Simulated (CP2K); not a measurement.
# NCO (nco radical): PM6

Aim: the vertical ionisation energy of NCO (nco radical) at PM6, from 2 runs. 

Program for the calculation: CP2K 2026.2.

18 further runs of the same task are left out: 14 that didn't finish, 4 set aside as unsound or not needed.

**What was measured.**

NIST CCCBDB quotes, for the gas: dipole moment 0.64 D.

The results are compared with them further down.

### 1 The molecule

NCO: 3 atoms, total charge 0, spin state doublet. SMILES: `[N]=C=O`. The shape is that of a PBE0-D4/def2-TZVP optimisation.

Bond lengths: N1–C2 1.222 Å, C2–O3 1.171 Å. Angles: N1–C2–O3 180.0°.

### 2 A single-point energy at PM6

Contents of mol.inp:

```
&GLOBAL
    PROJECT_NAME mol
    RUN_TYPE ENERGY
    PRINT_LEVEL MEDIUM
&END GLOBAL

&FORCE_EVAL
    METHOD QUICKSTEP
    &DFT
        CHARGE 0
        MULTIPLICITY 2
        UKS T
        ! Quickstep
        &QS
            METHOD PM6
            EPS_DEFAULT 1.0E-10
            &SE
                &COULOMB
                    CUTOFF [angstrom] 50
                    RC_RANGE [angstrom] 0
                &END COULOMB
                &EXCHANGE
                    CUTOFF [angstrom] 50
                    RC_RANGE [angstrom] 0
                &END EXCHANGE
            &END SE
        &END QS
        &POISSON
            PERIODIC NONE
            POISSON_SOLVER ANALYTIC
        &END POISSON
        &SCF
            SCF_GUESS ATOMIC
            EPS_SCF 1.0E-07
            MAX_SCF 80
            ADDED_MOS 2
            &DIAGONALIZATION
                ALGORITHM STANDARD
            &END DIAGONALIZATION
            &MIXING
                METHOD DIRECT_P_MIXING
                ALPHA 0.4
            &END MIXING
        &END SCF
        ! extra output
        &PRINT
            &MOMENTS
                PERIODIC F
                REFERENCE COM
                MAX_MOMENT 1
            &END MOMENTS
            &MO ON
                ENERGIES T
                OCCUPATION_NUMBERS T
                NDIGITS 6
                &EACH
                    QS_SCF 0
                &END EACH
                ADD_LAST NUMERIC
            &END MO
            &HIRSHFELD OFF
            &END HIRSHFELD
        &END PRINT
    &END DFT
    ! atoms, cell and kinds
    &SUBSYS
        &CELL
            ABC [angstrom] 17.9 16.8 17.2
            PERIODIC NONE
        &END CELL
        &COORD
            N      9.911300     8.820100     9.175100
            C      8.929300     8.391000     8.587600
            O      7.988700     7.979900     8.024900
        &END COORD
    &END SUBSYS
&END FORCE_EVAL
```

Command:

```console
$ OMP_NUM_THREADS=1 cp2k.psmp -i mol.inp -o mol.out
```

The log of the run:

```text
CP2K| version string:                                       CP2K version 2026.2
[...]
 GLOBAL| Method name                                                        CP2K
[...]
 GLOBAL| Run type                                                         ENERGY
[...]
                             - Atoms:                                          3
[...]
                             - Spherical basis functions:                     12
[...]
 Number of electrons:                                                          8
[...]
     1 P_Mix/Diag. 0.40E+00    0.0     0.47629604       -18.3623031695 -1.84E+01
[...]
    28 DIIS/Diag.  0.74E-07    0.0     0.00000002       -21.7018555326 -1.95E-13
  *** SCF run converged in    28 steps ***
  Core-core repulsion energy [eV]:                            569.45373331609142
  Core Hamiltonian energy [eV]:                              -959.54364406895843
  Two-electron integral energy [eV]:                         -400.89522108861166
  Electronic energy [eV]:                                   -1159.99125461326412
  Total energy [eV]:                                         -590.53752129717282
  Atomic reference energy [eV]:                               592.17359955691768
  Heat of formation [kcal/mol]:                                37.72886395482659
[...]
 SE_DIPOLE| Moment [Debye]          1.12156366       0.49000176       0.67102558
 SE_DIPOLE| Derivative [a.u.]       0.00000000       0.00000000       0.00000000
 ENERGY| Total FORCE_EVAL ( QS ) energy [hartree]            -21.701855532602362
[...]
```

Wall time 0.26 s (1 thread of Arm Neoverse V2, shared host).

### 3 The singlet cation

Contents of qs.inp:

```
&GLOBAL
  PROJECT_NAME qs
  RUN_TYPE ENERGY
  PRINT_LEVEL MEDIUM
&END GLOBAL

&FORCE_EVAL
  METHOD QS
  &DFT
    CHARGE 1
    MULTIPLICITY 1
    &QS
      METHOD PM6
      EPS_DEFAULT 1.0E-10
      &SE
        &COULOMB
          CUTOFF [angstrom] 50
          RC_RANGE [angstrom] 0
        &END COULOMB
        &EXCHANGE
          CUTOFF [angstrom] 50
          RC_RANGE [angstrom] 0
        &END EXCHANGE
      &END SE
    &END QS
    ! no periodic images
    &POISSON
      PERIODIC NONE
      POISSON_SOLVER ANALYTIC
    &END POISSON
    ! self-consistent field
    &SCF
      SCF_GUESS ATOMIC
      EPS_SCF 1.0E-07
      MAX_SCF 80
      ADDED_MOS 2
      &DIAGONALIZATION
        ALGORITHM STANDARD
      &END DIAGONALIZATION
      &MIXING
        METHOD DIRECT_P_MIXING
        ALPHA 0.4
      &END MIXING
    &END SCF
    ! extra output
    &PRINT
      &MOMENTS
        PERIODIC F
        REFERENCE COM
        MAX_MOMENT 1
      &END MOMENTS
      &MO ON
        ENERGIES T
        OCCUPATION_NUMBERS T
        NDIGITS 6
        &EACH
          QS_SCF 0
        &END EACH
        ADD_LAST NUMERIC
      &END MO
      &HIRSHFELD OFF
      &END HIRSHFELD
    &END PRINT
  &END DFT
  ! structure
  &SUBSYS
    &CELL
      ABC [angstrom] 17.9 16.8 17.2
      PERIODIC NONE
    &END CELL
    &COORD
      N      9.911300     8.820100     9.175100
      C      8.929300     8.391000     8.587600
      O      7.988700     7.979900     8.024900
    &END COORD
  &END SUBSYS
&END FORCE_EVAL
```

Command:

```console
$ OMP_NUM_THREADS=1 cp2k.psmp -i qs.inp -o qs.out
```

The log of the run:

```text
CP2K| version string:                                       CP2K version 2026.2
[...]
 GLOBAL| Method name                                                        CP2K
[...]
 GLOBAL| Run type                                                         ENERGY
[...]
                             - Atoms:                                          3
[...]
                             - Spherical basis functions:                     12
[...]
 Number of electrons:                                                         14
[...]
     1 P_Mix/Diag. 0.40E+00    0.0     0.89471287       -17.7949206628 -1.78E+01
[...]
    19 DIIS/Diag.  0.53E-07    0.0     0.00000010       -21.2184217793  2.13E-14
  *** SCF run converged in    19 steps ***
  Core-core repulsion energy [eV]:                            569.45373331609142
  Core Hamiltonian energy [eV]:                              -899.57282424771040
  Two-electron integral energy [eV]:                         -494.52705787193128
  Electronic energy [eV]:                                   -1146.83635318367601
  Total energy [eV]:                                         -577.38261986758459
  Atomic reference energy [eV]:                               592.17359955691768
  Heat of formation [kcal/mol]:                               341.08812163086077
[...]
 SE_DIPOLE| Moment [Debye]          0.33458034       0.14613903       0.20019037
 SE_DIPOLE| Derivative [a.u.]       0.00000000       0.00000000       0.00000000
 ENERGY| Total FORCE_EVAL ( QS ) energy [hartree]            -21.218421779327123
[...]
```

Wall time 0.22 s (1 thread of Arm Neoverse V2, shared host).

### 4 What came out

At PM6:

| quantity | value |
| --- | --- |
| doublet NCO: total energy | -21.70186 Eh |
| doublet NCO: dipole moment | 1.40 D |
| doublet NCO: HOMO energy (highest over α and β) | -11.20 eV |
| doublet NCO: LUMO energy (lowest over α and β) | -3.58 eV |
| doublet NCO: heat of formation | 37.7 kcal/mol |
| singlet cation: total energy | -21.21842 Eh |
| singlet cation: HOMO energy | -19.19 eV |
| singlet cation: LUMO energy | -12.81 eV |
| singlet cation: HOMO–LUMO gap | 6.38 eV |
| singlet cation: heat of formation | 341.1 kcal/mol |
| vertical ionisation energy (to the singlet cation) | 13.155 eV |

**Reading.** The vertical ionisation energy comes to 13.15 eV (1269 kJ/mol). Only the singlet of the ionised species was computed; a triplet could lie lower. The measured dipole moment is 0.64 D (NIST CCCBDB); the computed value is 0.76 D (118 %) too high.
